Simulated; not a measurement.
According to plane-wave PAW PBE, YB$_{2}$ in the hexagonal phase (P6/mmm; Y on 1a, B on 2d) relaxes to a = 3.297 Å, c = 3.856 Å. Its formation energy from the elements is -0.58 eV/atom, with no fitted shifts.

Electronic character: metallic (no gap).

Measured, for comparison: ΔH_f (eV/atom) -0.37 [room temperature; 298 K; as given in Amanda Wang, Ryan Kingsbury, Matthew McDermott et al., Scientific Reports (2021), doi:10.1038/s41598-021-94550-5] against -0.58. The calculation is for a static lattice.

The workflow started from a Materials Project entry (that database holds measured and hypothetical structures alike); the Crystallography Open Database files this formula in space group No. 191, but the cells were not matched. Its standing as an ambient phase is unchecked. Symmetry was held in the PBE relaxation; whether a distortion lowers the energy is not shown. No spin polarisation was allowed. The references are the lowest solids computed at this level, not always the standard phases. Spin–orbit coupling is left out wherever it is not named.

Potentials: the later of the program's two PAW sets.
